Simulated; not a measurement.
**Question.** CsI (CsCl type, space group No. 221) is relaxed with the unnamed program at the PBE level (PAW). What lattice parameters of the conventional cell result?

**Answer.** a = 4.666 Å.

**Question.** Is it a metal or does it have a gap at this level?

**Answer.** A gap of 3.69 eV, indirect.

Measured, for comparison: gap (eV) 6.20 [temperature not stated; as given in arXiv:cond-mat/9809176] against 3.69. The calculation is for a static lattice.

Space group Pm-3m (CsCl type). Symmetry was held in the PBE relaxation. Spin–orbit coupling is left out.

Potentials: the later of the program's two PAW sets.
